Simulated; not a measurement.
A calculation on 1T (CdI2-type) TiSe2 (undistorted form, which takes a superstructure on cooling) returned lattice constant a 3.472 Å, lattice parameter c 5.963 Å, equilibrium volume per atom 20.74 Å³/atom, formation enthalpy -1.145 eV/atom.

For reference: lattice constant a 3.536 Å (measured, temperature not stated, not corrected to a static lattice; as tabulated in Björkman (2014), arXiv:1406.2436); lattice parameter c 5.996 Å (measured, temperature not stated, zero-point anharmonic expansion removed (computed with revB86b-DF2); no thermal correction; as tabulated in Björkman (2014), arXiv:1406.2436).

**Question.** Which level of theory produced these numbers?
A. PBE-D3(BJ)
B. PBE-D4
C. PBEsol
D. LDA

**Answer.** C, PBEsol

The others give: LDA 3.438 Å, 5.808 Å, 19.81 Å³/atom, -1.162 eV/atom; PBE-D3(BJ) 3.482 Å, 5.863 Å, 20.52 Å³/atom, -1.125 eV/atom; PBE-D4 3.500 Å, 5.949 Å, 21.04 Å³/atom, -1.151 eV/atom.

Unless a cell is named, each level is at its own relaxed cell (LDA 19.81, PBE-D3(BJ) 20.52, PBE-D4 21.04, PBEsol 20.75 Å³/atom).

Caveats: LDA has no dispersion term either, though it tends to give short spacings of layers, chains or molecules (LDA); the cell comes from a level without a dispersion term, which matters for the spacing of layers, chains or molecules (PBEsol). The program's density-functional and Hartree–Fock values are scalar-relativistic unless marked +SOC, with PAW data made under PBE.
